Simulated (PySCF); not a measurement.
# H2S (hydrogen sulfide) at 6 levels

Aim: a comparison of 6 runs (HF/STO-3G, BLYP/aug-cc-pVTZ, CAM-B3LYP/aug-cc-pVTZ, r2SCAN/aug-cc-pVTZ, wB97M-V/aug-cc-pVTZ, SCS-MP2/aug-cc-pVTZ) of H2S (hydrogen sulfide). 

The calculation is run with PySCF 2.14.0.

4 further runs of the same task are left out: 4 set aside as unsound or not needed.

**Experimental background.**

For the gas, Raman spectroscopy puts the symmetric stretch ν₁ at 2602 cm⁻¹ at room temperature, in a natural fluid inclusion that also holds CH₄, CO₂ and N₂ [3]. Infrared absorption of H₂S diluted in SF₆ has its characteristic peak at 2625 cm⁻¹ [2]. The first is assigned to ν₁ but lies roughly 10 cm⁻¹ below the value of the isolated molecule, as expected for a dense gas mixture. The second is a maximum within the rotational structure, not a band origin, and does not separate the symmetric from the antisymmetric stretch.

In ice at 10 K, H₂S formed from SO₂ and H atoms absorbs at 2559 cm⁻¹ [1]. A small band at 1860 cm⁻¹ in the deuterium experiment is assigned to the D–S stretch of solid D₂S [1]. Both belong to molecules with neighbours, which lower the stretching frequency, so the gas values suit a free-molecule calculation better. Harmonic S–H frequencies should be expected roughly 4% above the measured fundamentals.

Photofragment excitation of jet-cooled H₂S in argon gives a single rovibronic line, 0₀₀–1₁₀ (upper–lower), at 71877.7 cm⁻¹, and a feature dominated by 1₁₀–0₀₀ at 71916.5 cm⁻¹ [4]. The rotationless band origin lies between them. These lines test energy differences between specific levels, not a vertical excitation energy.

Sources

[1] "Chemical pathways of SO2 with hydrogen atoms on interstellar ice analogues" (2024, arXiv:2411.09129)
[2] "Electrochemical and Infrared Absorption Spectroscopy Detection of SF6 Decomposition Products" (2017, doi:10.3390/s17112627)
[3] "Phase transitions in natural C-O-H-N-S fluid inclusions - implications for gas mixtures and the behavior of solid H2S at low temperatures" (2021, doi:10.1038/s41467-021-27269-6)
[4] "Rotational and nuclear-spin level dependent photodissociation dynamics of H2S" (2021, doi:10.1038/s41467-021-24782-6)

This is context; the session makes no direct comparison.

### Step 1. Starting point

H2S: 3 atoms, total charge 0, spin state singlet. SMILES: `S`. The S1–H3 distance was set to 1.744 Å, away from the relaxed value.

Bond lengths: S1–H2 1.341 Å. A long bond or contact: S1–H3 1.744 Å.

### Step 2. A single-point energy at HF/STO-3G (run 1)

The input, start.xyz:

```xyz
3
H2S
S      0.822132    -0.149665     0.438938
H      0.424532     1.128635     0.357438
H     -0.593400    -0.717100    -0.406300
```

The input, input.py:

```python
from pyscf import gto, scf

mol = gto.M(
    atom='start.xyz',
    basis='sto-3g',
    verbose=3,
    max_memory=1860,
    charge=0,
)

myscf = scf.RHF(mol)
myscf.conv_tol = 1e-10
myscf.kernel()
if not myscf.converged:
    myscf = myscf.newton().run(myscf.mo_coeff, myscf.mo_occ)

e_tot = myscf.e_tot
print('E(%s) = %.9f' % ('HF', e_tot))
```

Started as:

```console
OMP_NUM_THREADS=1 python input.py
```

Output:

```text
converged SCF energy = -394.23989576947
E(HF) = -394.239895769
```

It took 0.46 s on 1 thread of Arm Neoverse V2, shared host; peak memory 0.1 GiB.

### Step 3. The energy at BLYP/aug-cc-pVTZ (run 2)

The input, input.py:

```python
from pyscf import gto, dft

molecule = gto.Mole()
molecule.atom = 'S 0.822132 -0.149665 0.438938; H 0.424532 1.128635 0.357438; H -0.593400 -0.717100 -0.406300'
molecule.charge = 0
molecule.max_memory = 1860
molecule.basis = 'aug-cc-pvtz'
molecule.verbose = 3
molecule.build()

calc0 = dft.RKS(molecule, xc='blyp')
calc0.grids.level = 5
calc0.conv_tol = 1e-10
calc0.kernel()
if not calc0.converged:
    calc0 = calc0.newton().run(calc0.mo_coeff, calc0.mo_occ)

e_final = calc0.e_tot
print('E = %.10f Eh' % e_final)
```

Started as:

```console
OMP_NUM_THREADS=1 python input.py
```

Output:

```text
converged SCF energy = -399.367904825287
E = -399.3679048253 Eh
```

It took 5.4 s on 1 thread of Arm Neoverse V2, shared host; peak memory 0.44 GiB.

Runs 3 to 4 aren't shown in full; the table further down has their settings and results.

### Step 4. The energy at wB97M-V/aug-cc-pVTZ (run 5)

The input, calc.py:

```python
from pyscf import gto, dft

molecule = gto.M(
    atom='''
S      1.553604    -0.282826     0.829473
H      0.802249     2.132811     0.675460
H     -1.121363    -1.355123    -0.767796
''',
    unit='bohr',
    verbose=3,
    max_memory=1860,
    basis='aug-cc-pvtz',
)

calc0 = dft.RKS(molecule)
calc0.xc = 'wb97m-v'
calc0.conv_tol = 1e-10
calc0.nlcgrids.level = 1
calc0.grids.level = 5
calc0.kernel()
if not calc0.converged:
    calc0 = calc0.newton().run(calc0.mo_coeff, calc0.mo_occ)

e_final = calc0.e_tot
print(f'total energy: {e_final:.8f} hartree')
```

Started as:

```console
OMP_NUM_THREADS=1 python calc.py
```

Output:

```text
converged SCF energy = -399.336525131926
total energy: -399.33652513 hartree
```

Wall time 21 s (1 thread of Arm Neoverse V2, shared host); peak memory 0.51 GiB.

### Step 5. A single-point energy at SCS-MP2/aug-cc-pVTZ (run 6)

The input, geometry.xyz:

```xyz
3

S      0.822132    -0.149665     0.438938
H      0.424532     1.128635     0.357438
H     -0.593400    -0.717100    -0.406300
```

The input, run.py:

```python
from pyscf import gto, mp

molecule = gto.M(
    atom='geometry.xyz',
    basis='aug-cc-pvtz',
    charge=0,
    max_memory=1860,
    verbose=4,
)

mf = molecule.RHF()
mf.conv_tol = 1e-10
mf.kernel()
if not mf.converged:
    mf = mf.newton().run(mf.mo_coeff, mf.mo_occ)

pt = mp.MP2(mf, frozen=5).run()
e_final = mf.e_tot + 1.2 * pt.e_corr_os + pt.e_corr_ss / 3
print('E(%s) = %.9f' % ('SCS-MP2', e_final))
```

Started as:

```console
OMP_NUM_THREADS=1 python run.py
```

Output:

```text
PySCF version 2.14.0

[... 57 lines left out ...]
converged SCF energy = -398.664138950873
[... 1 line left out ...]
******** <class 'pyscf.mp.mp2.RMP2'> ********
nocc = 4, nmo = 91
frozen orbitals 5
E(RMP2) = -398.863484100458  E_corr = -0.199345149584761
E(SCS-RMP2) = -398.868688660344  E_corr = -0.204549709471226
E_corr(same-spin) = -0.0399974654197931
E_corr(oppo-spin) = -0.159347684164968
E(SCS-MP2) = -398.868688660
```

It took 1.6 s on 1 thread of Arm Neoverse V2, shared host; peak memory 0.21 GiB.

### Step 6. Overview of the runs

```csv
run,level,integration grid,nlc grid,energy (Eh),dipole moment (D) of the reference,HOMO energy (eV),LUMO energy (eV),wall time
1,HF/STO-3G,–,–,-394.239896,0.83,-7.47,7.72,0.46 s
2,BLYP/aug-cc-pVTZ,5,–,-399.367905,0.89,-6.13,-2.76,5.4 s
3,CAM-B3LYP/aug-cc-pVTZ,5,–,-399.376418,1.01,-8.91,-0.91,9 s
4,r2SCAN/aug-cc-pVTZ,5,–,-399.337673,1.03,-6.50,-2.55,11 s
5,wB97M-V/aug-cc-pVTZ,5,1,-399.336525,0.96,-9.79,-0.24,21 s
6,SCS-MP2/aug-cc-pVTZ,–,–,-398.868689,1.05,-10.51,0.59,1.6 s
```

### Step 7. What came out

| quantity | value |
| --- | --- |
| run 6: total energy | -398.86869 Eh |
| run 6: dipole moment (Hartree–Fock density) | 1.05 D |
| run 6: HOMO energy (Hartree–Fock orbitals) | -10.51 eV |
| run 6: LUMO energy (Hartree–Fock orbitals) | 0.59 eV |
| run 6: HOMO–LUMO gap (Hartree–Fock orbitals) | 11.10 eV |
| run 6: correlation energy (5 core orbitals frozen) | -204.5 mEh |

In words: Over runs 1, 2, 3, 4, 5 the dipole moment (its size) runs from 0.83 D (HF/STO-3G) to 1.03 D (r2SCAN/aug-cc-pVTZ). The two ends differ in method and basis. Over runs 1, 2, 3, 4, 5 the HOMO–LUMO gap runs from 3.36 eV (BLYP/aug-cc-pVTZ) to 15.19 eV (HF/STO-3G). Totals of different functionals can't be ranked against each other. In run 1 the basis is minimal, so the values are rough. All runs together took 49 s, the longest 21 s.
